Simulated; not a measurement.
**Data sheet: TiFe (DFT)**

TiFe:
```
CELL_PARAMETERS angstrom
      2.91639     0.00000     0.00000
      0.00000     2.91639     0.00000
      0.00000     0.00000     2.91639
ATOMIC_POSITIONS crystal
  Ti 0.50000 0.50000 0.50000
  Fe 0.00000 0.00000 0.00000
```

Space group Pm-3m (No. 221), CsCl type; conventional cell a = b = c = 2.916 Å, α = β = γ = 90.00°.

Method: PBEsol (plane waves, PAW). The cell and atoms are relaxed at this level. Other levels are named where they apply.

Cell and energy:

| Property | Value |
|---|---|
| Volume per atom | 12.40 Å³ |
| Density | 6.94 g/cm³ |
| Formation energy from the elements (no fitted shifts) | -0.47 eV/atom |

Electronic structure:

| Item | Value |
|---|---|
| Electronic character | metallic (no gap) |
| Density of states at the Fermi level | 0.21 states/eV per atom (mean over ±0.08 eV) |

Magnetism:

| Property | Value |
|---|---|
| Magnetic order | non-magnetic (starting moments vanished) |

Mechanics:

| Item | Result |
|---|---|
| Bulk modulus (Birch–Murnaghan fit) | 210 GPa |
| Pressure derivative B′ | 4.0 |
| Elastic constants (relaxed ions, GPa) | C11 = 408, C12 = 111, C44 = 76.9 |
| Mechanical stability | stable (all eigenvalues of C positive) |
| Hill bulk and shear moduli | 210 and 100 GPa |
| Young's modulus | 260 GPa |
| Poisson's ratio | 0.29 |
| Debye temperature from the elastic constants | 546 K |

Phonons:

| Property | Value |
|---|---|
| Highest zone-centre frequency | 249 cm⁻¹ |
| Zone-centre stability | no imaginary mode at Γ |

Measured values beside these (the calculation is for a static lattice, so differences also hold thermal and zero-point effects unless the basis says static lattice):

```tsv
quantity	measured	PBEsol	basis and source
ΔH_f (eV/atom)	-0.23	-0.47	room temperature; 298 K; as given in Amanda Wang, Ryan Kingsbury, Matthew McDermott et al., Scientific Reports (2021), doi:10.1038/s41598-021-94550-5
```

The workflow started from an entry of the Crystallography Open Database (COD). Its standing as an ambient phase is unchecked. The cell was relaxed with PBEsol under the symmetry of its start. The workflow began spin-polarised and lost its moments. As this level gives no gap, shear constants depend on the k-mesh and smearing (Fermi–Dirac, 0.1 eV here). As this level gives no gap, phonon frequencies hold no LO–TO term and depend on the k-mesh and smearing (Fermi–Dirac, 0.1 eV here). The references are the lowest solids computed at this level, not always the standard phases.

Potentials: the later of the program's two PAW sets.
